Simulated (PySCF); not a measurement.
PySCF input (TPSS/def2-TZVPD):

```python
from pyscf import gto, scf, dft

mol = gto.M(
    atom='''
    O    -0.00000000   -0.00000000   -0.99326010
    S     0.00000000    0.00000000    0.49663005
    ''',
    basis='def2-tzvpd',
    charge=0,
    spin=2,
    symmetry='C2v',
    verbose=4,
)

mf = dft.UKS(mol, xc='tpss').density_fit(auxbasis='def2-universal-jkfit')
mf.grids.level = 3
mf.conv_tol = 1e-9
mf.max_cycle = 100
mf.max_memory = 1500
mf.kernel()
if not mf.converged:
    mf = mf.newton()
    mf.kernel(mf.make_rdm1())
mf.analyze()
```

Output:

```
PySCF version 2.14.0

[INPUT] verbose = 4
[INPUT] num. atoms = 2
[INPUT] num. electrons = 24
[INPUT] charge = 0
[INPUT] spin (= nelec alpha-beta = 2S) = 2
[INPUT] symmetry C2v subgroup None
[INPUT] Mole.unit = angstrom
[INPUT] Symbol           X                Y                Z      unit          X                Y                Z       unit  Magmom
[INPUT]  1 O      0.000000000000   0.000000000000  -0.993260100000 AA    0.000000000000   0.000000000000  -1.876989559458 Bohr   0.0
[INPUT]  2 S      0.000000000000   0.000000000000   0.496630050000 AA    0.000000000000   0.000000000000   0.938494779729 Bohr   0.0

nuclear repulsion = 45.462870532945
point group symmetry = Coov, use subgroup C2v
symmetry origin: [0. 0. 0.]
symmetry axis x: [1. 0. 0.]
symmetry axis y: [0. 1. 0.]
symmetry axis z: [0. 0. 1.]
num. orbitals of irrep A1 = 38
num. orbitals of irrep A2 = 8
num. orbitals of irrep B1 = 20
num. orbitals of irrep B2 = 20
number of shells = 30
number of NR pGTOs = 127
number of NR cGTOs = 86
basis = def2-tzvpd
ecp = {}

******** <class 'pyscf.df.df_jk.DFSymAdaptedUKS'> ********
method = DFSymAdaptedUKS
initial guess = minao
damping factor = 0
level_shift factor = 0
DIIS = <class 'pyscf.scf.diis.CDIIS'>
diis_start_cycle = 1
diis_space = 8
diis_damp = 0
SCF conv_tol = 1e-09
SCF conv_tol_grad = None
SCF max_cycles = 100
direct_scf = False
number electrons alpha = 13  beta = 11
XC library pyscf.dft.libxc version 7.1.2
    S. Lehtola, C. Steigemann, M. J. T. Oliveira, and M. A. L. Marques,  SoftwareX 7, 1–5 (2018)
XC functionals = tpss
    J. Tao, J. P. Perdew, V. N. Staroverov, and G. E. Scuseria,  Phys. Rev. Lett. 91, 146401 (2003)
    J. P. Perdew, J. Tao, V. N. Staroverov, and G. E. Scuseria,  J. Chem. Phys. 120, 6898 (2004)
    J. Tao, J. P. Perdew, V. N. Staroverov, and G. E. Scuseria,  Phys. Rev. Lett. 91, 146401 (2003)
    J. P. Perdew, J. Tao, V. N. Staroverov, and G. E. Scuseria,  J. Chem. Phys. 120, 6898 (2004)
radial grids:
    Treutler-Ahlrichs [JCP 102, 346 (1995); DOI:10.1063/1.469408] (M4) radial grids

becke partition: Becke, JCP 88, 2547 (1988); DOI:10.1063/1.454033
pruning grids: <function nwchem_prune>
grids dens level: 3
symmetrized grids: C2v
atomic radii adjust function: <function treutler_atomic_radii_adjust>
small_rho_cutoff = 0
Freeze 0 electrons in irreps []
[...]
beta  HOMO (B2) = -0.360788056467863  LUMO (B1) = -0.159353288441094
  HOMO = -0.231431066534  LUMO = -0.159353288441  gap/eV = 1.96134
Extra cycle  E= -473.448128428605  delta_E= 2.39e-11  |g|= 9.42e-06  |ddm|= 7.63e-06
converged SCF energy = -473.448128428605  <S^2> = 2.006834  2S+1 = 3.0045525
**** SCF Summaries ****
Total Energy =                        -473.448128428605060
Nuclear Repulsion Energy =              45.462870532945004
One-electron Energy =                 -743.229051529960543
Two-electron Energy =                  224.318052568410479
Two-electron Coulomb Energy =          258.586575421766270
DFT Exchange-Correlation Energy =      -34.268522853355790
HOMO-LUMO gap [eV] =                     1.961336243145078
Wave-function symmetry = A2
alpha occupancy for each irrep:     A1   A2   B1   B2
                                     7    0    3    3
beta  occupancy for each irrep:     A1   A2   B1   B2
                                     7    0    2    2
**** MO energy ****
alpha MO #1 (A1 #1), energy= -88.4483388728881 occ= 1
alpha MO #2 (A1 #2), energy= -18.9619761015883 occ= 1
alpha MO #3 (A1 #3), energy= -7.82225854988785 occ= 1
alpha MO #4 (A1 #4), energy= -5.80029600205759 occ= 1
alpha MO #5 (B1 #1), energy= -5.80010177662852 occ= 1
alpha MO #6 (B2 #1), energy= -5.80010177662853 occ= 1
alpha MO #7 (A1 #5), energy= -1.02123758547398 occ= 1
alpha MO #8 (A1 #6), energy= -0.635094052606327 occ= 1
alpha MO #9 (A1 #7), energy= -0.414792002757693 occ= 1
alpha MO #10 (B1 #2), energy= -0.411811659642513 occ= 1
alpha MO #11 (B2 #2), energy= -0.411811659642508 occ= 1
alpha MO #12 (B1 #3), energy= -0.231431066533821 occ= 1
alpha MO #13 (B2 #3), energy= -0.231431066533823 occ= 1
alpha MO #14 (A1 #8), energy= -0.0414202521391402 occ= 0
alpha MO #15 (A1 #9), energy= 0.0117702850905966 occ= 0
alpha MO #16 (B1 #4), energy= 0.0305674400124261 occ= 0
alpha MO #17 (B2 #4), energy= 0.0305674400124172 occ= 0
alpha MO #18 (A1 #10), energy= 0.0529818223278612 occ= 0
alpha MO #19 (A1 #11), energy= 0.100472180226557 occ= 0
alpha MO #20 (A2 #1), energy= 0.10047233137068 occ= 0
alpha MO #21 (A1 #12), energy= 0.102982433253419 occ= 0
alpha MO #22 (B1 #5), energy= 0.11041279510221 occ= 0
alpha MO #23 (B2 #5), energy= 0.110412795102206 occ= 0
alpha MO #24 (B1 #6), energy= 0.187929978312482 occ= 0
alpha MO #25 (B2 #6), energy= 0.18792997831248 occ= 0
alpha MO #26 (A1 #13), energy= 0.218474983052204 occ= 0
alpha MO #27 (A1 #14), energy= 0.248448476515398 occ= 0
alpha MO #28 (B1 #7), energy= 0.352668149171393 occ= 0
alpha MO #29 (B2 #7), energy= 0.352668149171384 occ= 0
alpha MO #30 (A1 #15), energy= 0.366882628658326 occ= 0
alpha MO #31 (A2 #2), energy= 0.374321267876975 occ= 0
alpha MO #32 (A1 #16), energy= 0.374322099942492 occ= 0
alpha MO #33 (B1 #8), energy= 0.417637415801364 occ= 0
alpha MO #34 (B2 #8), energy= 0.41763741580136 occ= 0
alpha MO #35 (A1 #17), energy= 0.426833770806212 occ= 0
alpha MO #36 (A2 #3), energy= 0.426834490863034 occ= 0
alpha MO #37 (A1 #18), energy= 0.473696060326546 occ= 0
alpha MO #38 (B1 #9), energy= 0.527018547992535 occ= 0
alpha MO #39 (B2 #9), energy= 0.527018547992538 occ= 0
alpha MO #40 (A1 #19), energy= 0.688009081674657 occ= 0
alpha MO #41 (A1 #20), energy= 0.753302200179007 occ= 0
alpha MO #42 (B1 #10), energy= 0.762266340850723 occ= 0
alpha MO #43 (B2 #10), energy= 0.762266340850702 occ= 0
alpha MO #44 (A1 #21), energy= 0.817006755298998 occ= 0
alpha MO #45 (A1 #22), energy= 0.952728556924143 occ= 0
alpha MO #46 (B1 #11), energy= 1.43206618425308 occ= 0
alpha MO #47 (B2 #11), energy= 1.43206618425308 occ= 0
alpha MO #48 (A2 #4), energy= 1.47544412993396 occ= 0
alpha MO #49 (A1 #23), energy= 1.47544757892213 occ= 0
alpha MO #50 (A2 #5), energy= 1.49101268800205 occ= 0
alpha MO #51 (A1 #24), energy= 1.49101365284653 occ= 0
alpha MO #52 (A1 #25), energy= 1.49742332798936 occ= 0
alpha MO #53 (B1 #12), energy= 1.54958496009285 occ= 0
alpha MO #54 (B2 #12), energy= 1.54958496009284 occ= 0
alpha MO #55 (B1 #13), energy= 1.67429327874227 occ= 0
alpha MO #56 (B2 #13), energy= 1.67429327874226 occ= 0
alpha MO #57 (A2 #6), energy= 1.7885908457652 occ= 0
alpha MO #58 (A1 #26), energy= 1.78859328974801 occ= 0
alpha MO #59 (B1 #14), energy= 1.79477936274519 occ= 0
alpha MO #60 (B2 #14), energy= 1.79477936274517 occ= 0
alpha MO #61 (A1 #27), energy= 1.98866132748698 occ= 0
alpha MO #62 (A1 #28), energy= 2.18586885002815 occ= 0
alpha MO #63 (B1 #15), energy= 2.25769995834805 occ= 0
alpha MO #64 (B2 #15), energy= 2.25769995834805 occ= 0
alpha MO #65 (A1 #29), energy= 2.57611748140173 occ= 0
alpha MO #66 (B1 #16), energy= 2.7847772474518 occ= 0
alpha MO #67 (B2 #16), energy= 2.7847772474518 occ= 0
alpha MO #68 (A1 #30), energy= 2.98033806329833 occ= 0
alpha MO #69 (A1 #31), energy= 3.55583958299205 occ= 0
alpha MO #70 (B1 #17), energy= 5.054525881991 occ= 0
alpha MO #71 (B2 #17), energy= 5.05452588199103 occ= 0
alpha MO #72 (A2 #7), energy= 5.13412089172616 occ= 0
alpha MO #73 (A1 #32), energy= 5.13412702398562 occ= 0
alpha MO #74 (B1 #18), energy= 5.3644219588529 occ= 0
alpha MO #75 (B2 #18), energy= 5.3644219588529 occ= 0
alpha MO #76 (A1 #33), energy= 5.42036365286602 occ= 0
alpha MO #77 (A1 #34), energy= 6.25243084872928 occ= 0
alpha MO #78 (A2 #8), energy= 6.25249847861424 occ= 0
alpha MO #79 (B1 #19), energy= 6.52129413205308 occ= 0
alpha MO #80 (B2 #19), energy= 6.52129413205309 occ= 0
alpha MO #81 (A1 #35), energy= 6.84071648732208 occ= 0
alpha MO #82 (B1 #20), energy= 8.7092705482348 occ= 0
alpha MO #83 (B2 #20), energy= 8.70927054823486 occ= 0
alpha MO #84 (A1 #36), energy= 9.36697716683781 occ= 0
alpha MO #85 (A1 #37), energy= 19.4373392221827 occ= 0
alpha MO #86 (A1 #38), energy= 43.43848683682 occ= 0
beta  MO #1 (A1 #1), energy= -88.4414700767429 occ= 1
beta  MO #2 (A1 #2), energy= -18.9406298883426 occ= 1
beta  MO #3 (A1 #3), energy= -7.81656231369053 occ= 1
beta  MO #4 (A1 #4), energy= -5.79705682868369 occ= 1
beta  MO #5 (B1 #1), energy= -5.78887454346126 occ= 1
beta  MO #6 (B2 #1), energy= -5.78887454346126 occ= 1
beta  MO #7 (A1 #5), energy= -0.988240605541158 occ= 1
beta  MO #8 (A1 #6), energy= -0.579438946214225 occ= 1
beta  MO #9 (A1 #7), energy= -0.389169686310829 occ= 1
beta  MO #10 (B1 #2), energy= -0.360788056467866 occ= 1
beta  MO #11 (B2 #2), energy= -0.360788056467863 occ= 1
beta  MO #12 (B1 #3), energy= -0.159353288441094 occ= 0
beta  MO #13 (B2 #3), energy= -0.159353288441091 occ= 0
beta  MO #14 (A1 #8), energy= -0.0241076108846627 occ= 0
beta  MO #15 (A1 #9), energy= 0.0249833158466504 occ= 0
beta  MO #16 (B1 #4), energy= 0.0426436351336985 occ= 0
```
